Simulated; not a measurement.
# Zinc-blende CuI: how far can PBE be trusted?

Programs: an electronic-structure code.

```
property                                                     PBE     LDA  PBEsol  r²SCAN          reference  PBE less reference
-------------------------------------------------  -------------  ------  ------  ------  -----------------  ------------------
lattice parameter a (Å)                                    6.079   5.862   5.939   6.023             6.053*             +0.43 %
bulk modulus B0 (GPa)                                       39.0    56.8    49.4    43.8              36.6*              +6.6 %
cohesive energy (eV/atom)                                   2.56    3.34    2.94    2.77        2.67 ± 0.03          not scored
band gap (eV), at the measured cell, all with SOC  0.99 (direct)    0.79    0.87    1.49  3.12* (2.95–3.12)            -2.13 eV
high-frequency dielectric constant                          6.37    6.82       –    5.70              4.84*               +32 %
static dielectric constant                                  8.07    7.71       –    7.05                  –                   –
Born effective charge (magnitude) (e)                       1.11    0.96       –    1.04                  –                   –
zone-centre TO phonon frequency (cm⁻¹)                       123     156       –     130                132              -6.8 %
zone-centre LO phonon frequency (cm⁻¹)                       138     165       –     144                149              -7.4 %
elastic constant C11 (GPa)                                  50.9    71.1    62.3    55.9                  –                   –
elastic constant C44 (GPa)                                  21.7    26.8    24.1    22.8                  –                   –
polycrystal shear modulus (GPa)                             15.2    18.6    16.7    15.8                  –                   –
enthalpy of formation (eV/atom)                           -0.142  -0.109  -0.114  -0.192     -0.352 ± 0.01*      +0.210 eV/atom
```

PBE is well off the measurement for the band gap (-2.13 eV); high-frequency dielectric constant (+32 %); zone-centre TO phonon frequency (-6.8 %, at least halved by r²SCAN); zone-centre LO phonon frequency (-7.4 %, at least halved by r²SCAN); formation enthalpy (+0.210 eV/atom).  In between, or not called against an uncorrected reference: lattice constant a (+0.43 %), bulk modulus (+6.6 %). Where no measured value is used, PBE differs from r²SCAN by +14.5 % in the static dielectric constant; from r²SCAN by +6.7 % in the Born effective charge (magnitude); from r²SCAN by -8.9 % in the elastic constant C11; from r²SCAN by -4.8 % in the elastic constant C44; from r²SCAN by -3.8 % in the Voigt–Reuss–Hill shear modulus.

A star marks values at room or unstated temperature without corrections; heat and zero-point motion as a rule enlarge cells and lower moduli and gaps.

Low-temperature values still hold zero-point motion unless their source removed it.

Called good within 2.0 % for the zone-centre TO phonon frequency, 2.0 % for the zone-centre LO phonon frequency.

Called well off beyond 0.55 eV for the band gap, 25 % for the high-frequency dielectric constant, 5.0 % for the zone-centre TO phonon frequency, 5.0 % for the zone-centre LO phonon frequency, 0.132 eV/atom for the formation enthalpy (bounds picked here from the quality of each reference); against an uncorrected reference the lattice constant a is called beyond 0.5 % where a correction would as a rule widen the miss, else beyond 3 %; against an uncorrected reference the bulk modulus is called beyond 10 % where a correction would as a rule widen the miss, else beyond 20 %.

Not scored: cohesive energy (spin–orbit coupling left out).

Brackets give the range of the sources taken for a reference, where it is wide.

Free atoms are spin-polarised, in the lowest state found; at levels without +SOC their spin–orbit coupling is left out.

Spin–orbit coupling is included in the band gaps only; in all other rows it is left out, though iodine is heavy, and its size there isn't shown.

Differences are worked out from the printed values.

The references are measured values: lattice constant a temperature unstated, bulk modulus temperature unstated, cohesive energy derived from tabulated measurements, band gap temperature unstated, high-frequency dielectric constant temperature unstated, zone-centre TO phonon frequency low temperature, zone-centre LO phonon frequency low temperature, formation enthalpy room temperature, unchecked.

Unless a row names a cell, each level is at its own relaxed cell.

Density-functional gaps are differences of (generalised) Kohn–Sham levels.

The program's density-functional and Hartree–Fock values are scalar-relativistic unless marked +SOC, with PAW data made under PBE.

References as tabulated in arXiv:2305.18931; Gopakumar et al. (2017), arXiv:1612.07068; Abedi et al. (2022), arXiv:2211.14644; Li et al. (2018), arXiv:1803.04771 and others. Worked out here from the CRC Handbook's enthalpies at 298 K, with a Debye model for the thermal and zero-point parts: CuI.
